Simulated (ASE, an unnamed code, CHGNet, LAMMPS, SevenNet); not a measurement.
## fcc Au, surface energy (computed: mean of the (100), (110) and (111) faces)

Reference value: 1.5 J/m² (measured, 0 K, liquid surface tension extrapolated to 0 K by a phenomenological method; average over faces, our sources range from 1.50 to 1.54; as tabulated in Patra et al. (2017), arXiv:1702.08515).

```json
[
 {"level (code)": "EMT (ASE)", "value (J/m²)": "0.58", "difference (%)": "-61"},
 {"level (code)": "Morse jacobson2022 (LAMMPS)", "value (J/m²)": "2.93", "difference (%)": "+95"},
 {"level (code)": "CHGNet-r²SCAN", "value (J/m²)": "0.36", "difference (%)": "-76"},
 {"level (code)": "SevenNet-l3i5", "value (J/m²)": "0.87", "difference (%)": "-42"},
 {"level (code)": "LDA (unnamed code)", "value (J/m²)": "1.31", "difference (%)": "-12.7"},
 {"level (code)": "PBE (unnamed code)", "value (J/m²)": "0.84", "difference (%)": "-44"},
 {"level (code)": "PBEsol (unnamed code)", "value (J/m²)": "1.15", "difference (%)": "-23"},
 {"level (code)": "r²SCAN (unnamed code)", "value (J/m²)": "1.02", "difference (%)": "-32"}
]
```

Of the ranked levels LDA (-12.7 %) comes nearest. Among them Morse jacobson2022 (+95 %) misses by most.

Density-functional levels without +SOC have no spin–orbit coupling. Computed faces are unreconstructed. Each level is taken at its own relaxed cell. The unnamed code's density-functional and Hartree–Fock values are scalar-relativistic unless marked +SOC, with PAW data made under PBE.

Empirical potentials (EMT, Morse jacobson2022) are fitted to chosen data: where that held the value shown, agreement is built in, and what lay outside the fit can be far off. Machine-learned potentials (CHGNet-r²SCAN, SevenNet-l3i5) are trained on DFT data for bulk crystals: surfaces lie outside that data, so their energies test how far the potentials carry over.

Differences are worked out from the printed values.

The unnamed code is an electronic-structure program.
